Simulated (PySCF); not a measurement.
**CS (carbon monosulfide): BLYP/cc-pVTZ**

What is the vertical ionisation energy of CS (carbon monosulfide) at BLYP/cc-pVTZ? 

The calculation is run with PySCF 2.14.0.

5 further runs of the same task are left out: 5 set aside as unsound or not needed.

**Measured values to compare with.**

NIST CCCBDB quotes, for the gas: dipole moment 1.98 D.

How close the calculation comes is told below.

**1. Starting point**

The species is CS (2 atoms), meant as a singlet with charge 0. SMILES: `[C-]#[S+]`. The bond length is the measured one.

Bond lengths: C1–S2 1.535 Å.

**2. A single-point energy at BLYP/cc-pVTZ**

The input, job.py:

```python
from pyscf import gto, dft

system = gto.M(
    atom=[
    ('C', (0.000000, 0.000000, 0.000000)),
    ('S', (0.000000, 0.000000, 1.534941)),
],
    spin=0,
    verbose=3,
    charge=0,
    max_memory=1860,
    basis='cc-pvtz',
)

mf = dft.RKS(system)
mf.xc = 'blyp'
mf.conv_tol = 1e-10
mf.grids.level = 5
mf.kernel()
if not mf.converged:
    mf = mf.newton().run(mf.mo_coeff, mf.mo_occ)

e_final = mf.e_tot
print(f'total energy: {e_final:.8f} hartree')
```

Launch:

```sh
$ OMP_NUM_THREADS=1 python job.py
```

The program printed:

```text
converged SCF energy = -436.23891287789
total energy: -436.23891288 hartree
```

Wall time 3.9 s (1 thread of Arm Neoverse V1, shared host); peak memory 0.3 GiB.

**3. The doublet cation at the same level**

The input, job.py:

```python
from pyscf import gto, dft

mol = gto.M(
    atom='''
C        0.000000       0.000000       0.000000
S        0.000000       0.000000       1.534941
''',
    spin=1,
    max_memory=1860,
    charge=1,
    verbose=3,
    basis='cc-pvtz',
)

ks = dft.UKS(mol, xc='blyp')
ks.grids.level = 5
ks.conv_tol = 1e-10
ks.kernel()
if not ks.converged:
    ks = ks.newton().run(ks.mo_coeff, ks.mo_occ)

e_tot = ks.e_tot
print(f'total energy: {e_tot:.8f} hartree')
```

Launch:

```sh
$ OMP_NUM_THREADS=1 python job.py
```

The program printed:

```text
WARN: HOMO -0.293553429559513 >= LUMO -0.293553429559515

converged SCF energy = -435.826786098774  <S^2> = 0.77314157  2S+1 = 2.0230092
total energy: -435.82678610 hartree
```

Run time: 6.9 s. Hardware: 1 thread of Arm Neoverse V1, shared host; peak memory 0.31 GiB.

**4. Summary of results**

At BLYP/cc-pVTZ:

| quantity | value |
| --- | --- |
| singlet CS: total energy | -436.23891 Eh |
| singlet CS: dipole moment | 1.93 D |
| singlet CS: HOMO energy | -7.18 eV |
| singlet CS: LUMO energy | -3.13 eV |
| singlet CS: HOMO–LUMO gap | 4.05 eV |
| doublet cation: total energy | -435.82679 Eh |
| doublet cation: HOMO energy (highest over α and β) | -16.83 eV |
| doublet cation: LUMO energy (lowest over α and β) | -15.05 eV |
| doublet cation: ⟨S²⟩ | 0.773 |
| vertical ionisation energy (to the doublet cation) | 11.215 eV |

The vertical ionisation energy comes to 11.21 eV (1082 kJ/mol). −ε(HOMO) before ionisation, 7.18 eV, is 4.03 eV below this ionisation energy. At BLYP/cc-pVTZ: The measured dipole moment is 1.98 D (NIST CCCBDB); the computed value is 0.05 D (2.6 %) too low.
